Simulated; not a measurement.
**RhPb, first-principles data**

RhPb:
```xyz
6
Lattice="5.6177 0.0000 0.0000 -2.8088 4.8650 0.0000 0.0000 0.0000 4.4032" Properties=species:S:1:pos:R:3 pbc="T T T"
Rh    -1.4044     2.4325     0.0000
Rh     2.8088     0.0000     0.0000
Rh     1.4044     2.4325     0.0000
Pb     2.8088     1.6217     2.2016
Pb     0.0000     3.2434     2.2016
Pb     0.0000     0.0000     0.0000
```

Space group P6/mmm (No. 191); conventional cell a = 5.618 Å, b = 5.618 Å, c = 4.403 Å, α = 90.00°, β = 90.00°, γ = 120.00°.

Method: DFT-LDA with PAW potentials. Structure relaxed to zero pressure with the same functional. Other levels are named where they apply.

Cell and energy:

- Volume per atom = 20.06 Å³
- Density = 12.84 g/cm³
- Formation energy from the elements (no fitted shifts) = -0.078 eV/atom

Electronic structure:

- Electronic character: metallic (no gap)
- Density of states at the Fermi level: 0.34 states/eV per atom (mean over ±0.08 eV)

Mechanics:

* **Bulk modulus (Birch–Murnaghan fit)**: 141 GPa
* **Pressure derivative B′**: 5.2

Phonons:

* **Highest zone-centre frequency**: 231 cm⁻¹
* **Zone-centre stability**: unstable, softest mode 78i cm⁻¹

Measured values beside these (the calculation is for a static lattice, so differences also hold thermal and zero-point effects unless the basis says static lattice):

| quantity | measured | LDA | basis and source |
|---|---|---|---|
| ΔH_f (eV/atom) | -0.17 | -0.08 | room temperature; 298 K; as given in Amanda Wang, Ryan Kingsbury, Matthew McDermott et al., Scientific Reports (2021), doi:10.1038/s41598-021-94550-5 |

The first step of the workflow began from a Materials Project structure, measured or hypothetical; the Crystallography Open Database files this formula in space group No. 191, but the cells were not matched. Its standing as an ambient phase is unchecked. Symmetry was held in the LDA relaxation. No spin polarisation was allowed. As this level gives no gap, phonon frequencies hold no LO–TO term and depend on the k-mesh and smearing (Fermi–Dirac, 0.1 eV here). Axis ratios of metals converge slowly with the k-mesh, so a and c are less sure than the volume. The references are the lowest solids computed at this level, not always the standard phases. Spin–orbit coupling is left out wherever it is not named.

Potentials: the later of the program's two PAW sets.
